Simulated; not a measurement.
With DFT-LDA with PAW potentials, Li$_{2}$Se in the anti-fluorite structure (Fm-3m) relaxes to a = 5.849 Å. Li has 4 nearest neighbours from 2.53 Å (tetrahedral); Se has 8 nearest neighbours from 2.53 Å (cubic). Its formation energy from the elements is -1306 meV/atom, with no fitted shifts.

The Kohn–Sham gap is 2.74 eV (indirect). The valence maximum lies at Γ and the conduction minimum at X (3 equivalent valleys). Electrons at the band edge weigh 0.30, 0.30, 0.61 mₑ (principal values).

The bulk modulus is 38.5 GPa.

Measured, for comparison: a (Å) 6.002 [temperature not stated; as given in Syrotyuk, Shved, Condensed Matter Physics (2015), arXiv:1510.06546] against 5.849; ΔH_f (eV/atom) -1.45 [room temperature; 298 K; as given in Yubo Zhang, Daniil A. Kitchaev, Julia Yang et al., npj Computational Materials (2018), doi:10.1038/s41524-018-0065-z] against -1.31. The calculation is for a static lattice.

The cell was relaxed with LDA under the symmetry of its start. The references are the lowest solids computed at this level, not always the standard phases. Spin–orbit coupling is left out wherever it is not named.

Potentials: the later of the program's two PAW sets.
